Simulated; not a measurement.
According to r²SCAN in a plane-wave PAW code, Pt in the fcc (Cu type) structure (Fm-3m) relaxes to a = 3.940 Å. Pt has 12 nearest neighbours from 2.79 Å (cuboctahedral).

Electronic character: metallic (no gap).

Measured, for comparison: a (Å) 3.913 [static lattice; 0 K; as given in Daniel Mejia-Rodriguez, S. B. Trickey, Physical review. B. (2018), arXiv:1807.09216] against 3.940. The calculation is for a static lattice.

Symmetry was held in the r²SCAN relaxation. No spin polarisation was allowed. Spin–orbit coupling is left out wherever it is not named.

Potentials: the earlier of the program's two PAW sets. The files were generated under PBE; for other functionals the program regenerates the frozen cores, and for LDA and PBEsol the local potential too.
